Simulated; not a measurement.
For 1T (CdI2-type) ZrS₂, PBEsol (plane waves, PAW) gives:

```
Item                              Result
------------------------------  --------
lattice parameter a              3.627 Å
c axis length                    5.886 Å
elastic constant C11             132 GPa
elastic constant C44            6.45 GPa
Voigt–Reuss–Hill shear modulus  21.1 GPa
```

What does HSE06-D3(BJ) (plane waves, PAW) give for the same quantities?


- lattice constant a: 3.622 Å (decreases by 0.1 %)
- lattice parameter c: 5.643 Å (decreases by 4.1 %)
- elastic constant C11: 152 GPa (rises by 15 %)
- elastic constant C44: 15.9 GPa (rises by 150 %)
- Voigt–Reuss–Hill shear modulus: 32.6 GPa (increases by 55 %)

For comparison: lattice constant a 3.662 Å (measured, temperature not stated, not corrected to a static lattice; as tabulated in Björkman (2014), arXiv:1406.2436); lattice parameter c 5.805 Å (measured, temperature not stated, zero-point anharmonic expansion removed (computed with revB86b-DF2); no thermal correction; as tabulated in Björkman (2014), arXiv:1406.2436).

Changes are worked out from the printed values.

Unless a cell is named, each level is at its own relaxed cell (PBEsol 22.36, HSE06-D3(BJ) 21.37 Å³/atom).

Caveats: the cell comes from a level without a dispersion term, which matters for the spacing of layers, chains or molecules (PBEsol); the dispersion coefficients are held fixed in the derivatives (HSE06-D3(BJ)). The program's density-functional and Hartree–Fock values are scalar-relativistic unless marked +SOC, with PAW data made under PBE.
